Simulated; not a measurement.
**C2H6S2: a spread of methods and bases**

How do the results and run time of C2H6S2 respond when the settings are drawn wide?

Computed with an electronic-structure code, Gaussian basis. Level: the settings change from run to run.

## 1. The geometry

The structure was relaxed beforehand with PBE0-D4 in a triple-zeta def2 set.

SMILES `CSCS`, 10 atoms, charge 0, spin multiplicity 1.

Atoms are counted from 1 here; the program's logs count them from 0.

Bond lengths: C1–S2 1.794 Å, C1–H5 1.092 Å, C1–H6 1.090 Å, C1–H7 1.091 Å, S2–C3 1.795 Å, C3–S4 1.811 Å, C3–H8 1.090 Å, C3–H9 1.092 Å, S4–H10 1.342 Å. Angles: S2–C1–H5 111.3°, S2–C1–H6 106.9°, S2–C1–H7 110.2°, H5–C1–H6 109.0°, H5–C1–H7 110.1°, H6–C1–H7 109.2°, C1–S2–C3 100.2°, S2–C3–S4 116.8°, S2–C3–H8 106.1°, S2–C3–H9 110.5°, S4–C3–H8 110.3°, S4–C3–H9 105.1°, H8–C3–H9 107.8°, C3–S4–H10 96.2°.

## 2. B2PLYP/x2c-TZVPPall

Options: atoms shaken by 0.03 Å.

Contents of in.yaml:

```yaml
crystal:
  periodic: [false, false, false]
  atoms:
    - {symbol: C, position_ang: [-1.130860, 0.911374, -0.633404]}
    - {symbol: S, position_ang: [-0.402896, 0.630636, 0.991687]}
    - {symbol: C, position_ang: [0.461692, -0.864385, 0.760187]}
    - {symbol: S, position_ang: [1.843971, -0.893052, -0.504634]}
    - {symbol: H, position_ang: [-1.858906, 0.120033, -0.813289]}
    - {symbol: H, position_ang: [-1.623997, 1.871405, -0.531685]}
    - {symbol: H, position_ang: [-0.412520, 0.810216, -1.389869]}
    - {symbol: H, position_ang: [0.939318, -1.158421, 1.670232]}
    - {symbol: H, position_ang: [-0.222585, -1.638766, 0.442041]}
    - {symbol: H, position_ang: [2.566897, 0.066004, 0.051300]}
basis:
  gaussian: {orbitals: x2c-TZVPPall}
hamiltonian: {xc: {name: B2PLYP}}
output: {forces: true}
```

Run with:

```
> dft run in.yaml --threads 2 --pin off --events-out ev --progress --plain --max-ram 4352MiB
```

Log, shortened:

```text
Functional definition: B2PLYP
  name "B2PLYP"
  cite "Grimme, J. Chem. Phys. 124, 034108 (2006) doi:10.1063/1.2148954"
  cite "Becke, Phys. Rev. A 38, 3098 (1988) doi:10.1103/PhysRevA.38.3098"
  cite "Lee, Yang & Parr, Phys. Rev. B 37, 785 (1988) doi:10.1103/PhysRevB.37.785"
[...]
1345 factors; integrals over basis functions are off by at most 1.0e-3 eV
[...]
mean field -23888.60759053 eV, -877.8901366722 hartree, gradient 2.0e-6 eV, S^2 0.000000; 0 other end points of the search recorded, 0 dependent functions left out
12 core orbitals not correlated: weight in the atoms' cores, before any rotation towards them, 1.000 or more for the frozen orbitals, at most 0.000 for the correlated occupied ones
reference -23888.60775600 eV, -877.8901427532 hartree; 13, 13 occupied and 205, 205 virtual orbitals, 1345 factors
second order -23.59283834 eV of doubles, -0.00000000 eV of singles
[...]
Total energy: -23894.97782236 eV, -878.1242383739 hartree
Relativity: scalar
Atom 0 at    -1.130860     0.911374    -0.633404 Å, force    -1.130447    -0.909177     1.248048 eV/Å
Atom 1 at    -0.402896     0.630636     0.991687 Å, force    -0.135371     1.208866     0.596406 eV/Å
Atom 2 at     0.461692    -0.864385     0.760187 Å, force     0.897053    -0.701160    -1.102805 eV/Å
Atom 3 at     1.843971    -0.893052    -0.504634 Å, force    -0.628382    -0.283293    -0.083332 eV/Å
Atom 4 at    -1.858906     0.120033    -0.813289 Å, force    -0.281619     0.210931     0.006677 eV/Å
Atom 5 at    -1.623997     1.871405    -0.531685 Å, force     0.085777     0.065381    -0.466991 eV/Å
Atom 6 at    -0.412520     0.810216    -1.389869 Å, force     1.103358     0.512416    -1.007683 eV/Å
Atom 7 at     0.939318    -1.158421     1.670232 Å, force    -0.103726    -0.060310     0.690080 eV/Å
Atom 8 at    -0.222585    -1.638766     0.442041 Å, force     0.030309    -0.342518    -0.099244 eV/Å
Atom 9 at     2.566897     0.066004     0.051300 Å, force     0.163048     0.298862     0.218844 eV/Å
Dipole moment:    -0.146193    -0.004825    -0.018635 e Å
```

It took 23 s on 2 threads of Arm Neoverse V1, shared host; peak memory 0.72 GiB.

Largest force 1.914 eV/Å, dipole 0.71 D.

## 3. B97M-V/cc-pVTZ

Options: atoms shaken by 0.15 Å, relativity set to scalar.

Contents of in.yaml:

```yaml
crystal:
  periodic: [false, false, false]
  atoms:
    - {symbol: C, position_ang: [-1.188759, 1.214983, -0.756593]}
    - {symbol: S, position_ang: [-0.137842, 0.659381, 0.935387]}
    - {symbol: C, position_ang: [0.431085, -1.085404, 0.467089]}
    - {symbol: S, position_ang: [1.791281, -0.826494, -0.556132]}
    - {symbol: H, position_ang: [-2.057217, 0.182205, -0.732084]}
    - {symbol: H, position_ang: [-1.785179, 1.895040, -0.662217]}
    - {symbol: H, position_ang: [-0.483166, 0.866032, -1.353099]}
    - {symbol: H, position_ang: [0.801431, -1.182928, 1.584671]}
    - {symbol: H, position_ang: [0.067494, -1.561634, 0.643920]}
    - {symbol: H, position_ang: [2.708044, -0.190698, -0.034162]}
basis:
  gaussian: {orbitals: cc-pVTZ}
hamiltonian: {xc: {name: B97M-V}, pseudopotentials: {relativity: scalar}}
output: {forces: true}
```

Launched as before.

Log, shortened:

```text
Functional definition: B97M-V
  name "B97M-V"
  cite "Mardirossian & Head-Gordon, J. Chem. Phys. 142, 074111 (2015) doi:10.1063/1.4907719"
  cite "Becke, J. Chem. Phys. 107, 8554 (1997) doi:10.1063/1.475007"
  cite "Vydrov & Van Voorhis, J. Chem. Phys. 133, 244103 (2010) doi:10.1063/1.3521275"
  # Of w^i u^j: cxij and so on, Table III.
[...]
  gx(w, u) = cx00 + cx01*u + cx02*u^2 + (cx10 + cx11*u)*w
  gss(w, u) = css00 + css02*u^2 + css10*w + (css32*w^3 + css42*w^4)*u^2
  gos(w, u) = cos00 + cos01*u + cos03*u^3 + cos10*w + cos32*w^3*u^2
[...]
      + integral(e_c_pw_mod_opposite_spin*gos(b97_w_opposite, b97_u_opposite)) + vv10(b, c)
1224 factors; their error is unknown
[...]
mean field -23876.58791507 eV, -877.4484217462 hartree, gradient 8.4e-5 eV, S^2 0.000000; 0 other end points of the search recorded, 0 dependent functions left out
[...]
Relativity: scalar
Atom 0 at    -1.188759     1.214983    -0.756593 Å, force     1.745803   -12.558202     4.393266 eV/Å
Atom 1 at    -0.137842     0.659381     0.935387 Å, force    -2.321901     0.285010    -1.321998 eV/Å
Atom 2 at     0.431085    -1.085404     0.467089 Å, force    45.563796    61.067082   -13.456031 eV/Å
Atom 3 at     1.791281    -0.826494    -0.556132 Å, force    -1.892674    -4.162176    -5.162311 eV/Å
Atom 4 at    -2.057217     0.182205    -0.732084 Å, force     2.479931     2.961108    -0.248687 eV/Å
Atom 5 at    -1.785179     1.895040    -0.662217 Å, force    -5.369738     8.300966     0.690210 eV/Å
Atom 6 at    -0.483166     0.866032    -1.353099 Å, force     2.537208     0.013556    -3.497733 eV/Å
Atom 7 at     0.801431    -1.182928     1.584671 Å, force     0.550619     0.481135    -1.450635 eV/Å
Atom 8 at     0.067494    -1.561634     0.643920 Å, force   -45.236520   -58.422828    17.117129 eV/Å
Atom 9 at     2.708044    -0.190698    -0.034162 Å, force     1.943476     2.034351     2.936790 eV/Å
Dipole moment:    -0.033003    -0.046760     0.021778 e Å
```

Run time: 18 s. Hardware: 2 threads of Arm Neoverse V1, shared host.

Largest force 77.371 eV/Å, dipole 0.29 D.

## 4. PBEsol/pcseg-2

Set apart from the defaults: unrestricted orbitals, D4 dispersion, the search for lower states set to full.

Contents of in.yaml:

```yaml
crystal:
  periodic: [false, false, false]
  atoms:
    - {symbol: C, position_ang: [-1.144090, 0.892004, -0.599604]}
    - {symbol: S, position_ang: [-0.371699, 0.674334, 1.004917]}
    - {symbol: C, position_ang: [0.491650, -0.875982, 0.734008]}
    - {symbol: S, position_ang: [1.789877, -0.878083, -0.529200]}
    - {symbol: H, position_ang: [-1.899269, 0.125534, -0.783023]}
    - {symbol: H, position_ang: [-1.625597, 1.869904, -0.590460]}
    - {symbol: H, position_ang: [-0.389483, 0.870302, -1.387051]}
    - {symbol: H, position_ang: [0.905270, -1.163585, 1.700594]}
    - {symbol: H, position_ang: [-0.208742, -1.655126, 0.424798]}
    - {symbol: H, position_ang: [2.535184, 0.089598, 0.027921]}
basis:
  gaussian: {orbitals: pcseg-2}
magnetization: {spin_polarized: true, initial_magnetization: 0}
hamiltonian: {xc: {name: PBEsol}, dispersion: d4}
scf: {lower_state_search: full}
output: {forces: true}
```

The command is unchanged.

Log, shortened:

```text
Functional definition: PBEsol
  name "PBEsol"
  cite "Perdew et al., Phys. Rev. Lett. 100, 136406 (2008) doi:10.1103/PhysRevLett.100.136406"
  cite "Perdew, Burke & Ernzerhof, Phys. Rev. Lett. 77, 3865 (1996) doi:10.1103/PhysRevLett.77.3865"
  parent pbesol
[...]
1132 factors; their error is unknown
[...]
mean field -23788.13850767 eV, -874.1979659775 hartree, gradient 4.3e-5 eV, S^2 0.000000; 0 other end points of the search recorded, 0 dependent functions left out
[...]
reference -23788.13855361 eV, -874.1979676656 hartree; 25, 25 occupied and 187, 187 virtual orbitals, 1132 factors
Total energy: -23788.21332199 eV, -874.2007153531 hartree
Atom 0 at    -1.144090     0.892004    -0.599604 Å, force     0.070342    -0.064849     0.205830 eV/Å
Atom 1 at    -0.371699     0.674334     1.004917 Å, force    -0.031044     0.117368     0.166854 eV/Å
Atom 2 at     0.491650    -0.875982     0.734008 Å, force     0.062497     0.264759    -0.118447 eV/Å
Atom 3 at     1.789877    -0.878083    -0.529200 Å, force    -0.083797    -0.284068    -0.320030 eV/Å
Atom 4 at    -1.899269     0.125534    -0.783023 Å, force    -0.227926    -0.222913    -0.059584 eV/Å
Atom 5 at    -1.625597     1.869904    -0.590460 Å, force    -0.130373     0.280330     0.000455 eV/Å
Atom 6 at    -0.389483     0.870302    -1.387051 Å, force     0.252626    -0.013709    -0.247055 eV/Å
Atom 7 at     0.905270    -1.163585     1.700594 Å, force     0.106062    -0.079471     0.312242 eV/Å
Atom 8 at    -0.208742    -1.655126     0.424798 Å, force    -0.202890    -0.246803    -0.111896 eV/Å
Atom 9 at     2.535184     0.089598     0.027921 Å, force     0.184504     0.249356     0.171629 eV/Å
Dipole moment:    -0.124216    -0.015851    -0.029459 e Å
```

Wall time 6.5 s (2 threads of Arm Neoverse V1, shared host).

Largest force 0.436 eV/Å, dipole 0.62 D, ⟨S²⟩ 0.000.

## 5. BLYP/def2-SVPD

Options: D3(BJ) with three-body dispersion, high accuracy.

in.yaml: that of step 4 with these lines changed.

```diff
@@ -14,6 +14,5 @@
 basis:
-  gaussian: {orbitals: pcseg-2}
-magnetization: {spin_polarized: true, initial_magnetization: 0}
-hamiltonian: {xc: {name: PBEsol}, dispersion: d4}
-scf: {lower_state_search: full}
+  gaussian: {orbitals: def2-SVPD}
+hamiltonian: {xc: {name: BLYP}, dispersion: d3bjatm}
+accuracy: high
 output: {forces: true}
```

Launched as before.

Log, shortened:

```text
Functional definition: BLYP
  name "BLYP"
  cite "Becke, Phys. Rev. A 38, 3098 (1988) doi:10.1103/PhysRevA.38.3098"
  cite "Lee, Yang & Parr, Phys. Rev. B 37, 785 (1988) doi:10.1103/PhysRevB.37.785"
[...]
2820 factors; integrals over basis functions are off by at most 3.7e-9 eV
[...]
mean field -23832.85220627 eV, -875.8411640931 hartree, gradient 7.5e-8 eV, S^2 0.000000; 0 other end points of the search recorded, 0 dependent functions left out
[...]
reference -23832.85226298 eV, -875.8411661769 hartree; 25, 25 occupied and 117, 117 virtual orbitals, 2820 factors
Total energy: -23833.38538146 eV, -875.8607579198 hartree
Atom 0 at    -1.144090     0.892004    -0.599604 Å, force    -0.138862     0.072078    -0.247911 eV/Å
Atom 1 at    -0.371699     0.674334     1.004917 Å, force    -0.076256     0.624906     0.921630 eV/Å
Atom 2 at     0.491650    -0.875982     0.734008 Å, force    -0.053285    -0.222361     0.172861 eV/Å
Atom 3 at     1.789877    -0.878083    -0.529200 Å, force     0.352612    -0.433094    -0.833134 eV/Å
Atom 4 at    -1.899269     0.125534    -0.783023 Å, force    -0.343103    -0.352127    -0.119007 eV/Å
Atom 5 at    -1.625597     1.869904    -0.590460 Å, force    -0.214594     0.415821    -0.025107 eV/Å
Atom 6 at    -0.389483     0.870302    -1.387051 Å, force     0.303042    -0.007749    -0.372124 eV/Å
Atom 7 at     0.905270    -1.163585     1.700594 Å, force     0.147304    -0.127830     0.434095 eV/Å
Atom 8 at    -0.208742    -1.655126     0.424798 Å, force    -0.296397    -0.353922    -0.136925 eV/Å
Atom 9 at     2.535184     0.089598     0.027921 Å, force     0.319539     0.384278     0.205623 eV/Å
Dipole moment:    -0.130066    -0.024261    -0.043290 e Å
```

Wall time 12 s (2 threads of Arm Neoverse V1, shared host); peak memory 0.51 GiB.

Largest force 1.116 eV/Å, dipole 0.67 D.

## 6. PBE-QIDH/6-31G*

This run has high accuracy.

in.yaml: that of step 5 with these lines changed.

```diff
@@ -14,4 +14,4 @@
 basis:
-  gaussian: {orbitals: def2-SVPD}
-hamiltonian: {xc: {name: BLYP}, dispersion: d3bjatm}
+  gaussian: {orbitals: "6-31G*"}
+hamiltonian: {xc: {name: PBE-QIDH}}
 accuracy: high
```

Launched as before.

Log, shortened:

```text
Functional definition: PBE-QIDH
  name "PBE-QIDH"
  cite "Brémond, Sancho-García, Pérez-Jiménez & Adamo, J. Chem. Phys. 141, 031101 (2014) doi:10.1063/1.4890314"
  cite "Perdew, Burke & Ernzerhof, Phys. Rev. Lett. 77, 3865 (1996) doi:10.1103/PhysRevLett.77.3865"
[...]
1834 factors; integrals over basis functions are off by at most 3.4e-9 eV
[...]
mean field -23819.12483288 eV, -875.3366924255 hartree, gradient 5.2e-8 eV, S^2 0.000000; 0 other end points of the search recorded, 0 dependent functions left out
12 core orbitals not correlated: weight in the atoms' cores, before any rotation towards them, 1.000 or more for the frozen orbitals, at most 0.000 for the correlated occupied ones
reference -23819.12483368 eV, -875.3366924551 hartree; 13, 13 occupied and 55, 55 virtual orbitals, 1834 factors
second order -15.70933367 eV of doubles, -0.00000000 eV of singles
[...]
Atom 0 at    -1.144090     0.892004    -0.599604 Å, force    -0.007531    -0.002146    -0.061122 eV/Å
Atom 1 at    -0.371699     0.674334     1.004917 Å, force     0.000992     0.060602     0.091901 eV/Å
Atom 2 at     0.491650    -0.875982     0.734008 Å, force    -0.015008    -0.115644    -0.016273 eV/Å
Atom 3 at     1.789877    -0.878083    -0.529200 Å, force     0.111551     0.132818     0.083197 eV/Å
Atom 4 at    -1.899269     0.125534    -0.783023 Å, force     0.063764     0.071785    -0.010679 eV/Å
Atom 5 at    -1.625597     1.869904    -0.590460 Å, force     0.025066    -0.080606    -0.033115 eV/Å
Atom 6 at    -0.389483     0.870302    -1.387051 Å, force    -0.104564     0.009939     0.034091 eV/Å
Atom 7 at     0.905270    -1.163585     1.700594 Å, force    -0.046986    -0.009857    -0.074571 eV/Å
Atom 8 at    -0.208742    -1.655126     0.424798 Å, force     0.061344     0.056450     0.064329 eV/Å
Atom 9 at     2.535184     0.089598     0.027921 Å, force    -0.088627    -0.123342    -0.077758 eV/Å
Dipole moment:    -0.115965    -0.013633    -0.028997 e Å
```

Wall time 16 s (2 threads of Arm Neoverse V1, shared host).

Largest force 0.192 eV/Å, dipole 0.58 D.

[end of part 1 of 2]
